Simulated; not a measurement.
Rock-salt RbF, treated with RPBE (plane waves, PAW).

Run with plane-wave cutoff 520 eV, 10×10×10 k mesh, Fermi–Dirac smearing 0.01 eV, scalar-relativistic PAW data made under PBE.

The direct gap at Γ against volume; x = 100 ln(V/26.002 Å³). One gap is withheld.

| V (Å³/atom) | x | gap (eV) |
|---|---|---|
| 24.442 | -6.19 | 5.714 |
| 24.962 | -4.08 | 5.615 |
| 25.482 | -2.02 | 5.521 |
| 26.002 | 0.00 | 5.430 |
| 26.522 | 1.98 | 5.343 |
| 27.042 | 3.92 | 5.258 |
| 27.562 | 5.83 | ? |

Q: Fit a straight line to the rows shown, give the volume deformation potential and predict the withheld gap.

A: Means of the 6 rows: x̄ = -1.065, ȳ = 5.4802 eV. Σ(x − x̄)(y − ȳ) = -3.2225 and Σ(x − x̄)² = 71.524, so the slope is -0.0451 eV per unit of x, and dE_g/d ln V = -4.5 eV. At x = 5.83: 5.4802 + (-0.0451) × (5.83 − (-1.065)) = 5.169 eV. The run gives 5.177 eV, 0.008 eV above the line, as the curve bends the same way over all rows.

Measured, for comparison: band gap 10.3 eV (temperature not stated, no zero-point or thermal correction; as tabulated in Aguado et al. (1998), arXiv:cond-mat/9809176).

Spin–orbit coupling is not included.

Note: the equilibrium volume is over a tenth larger than the published one, an overestimate by RPBE.
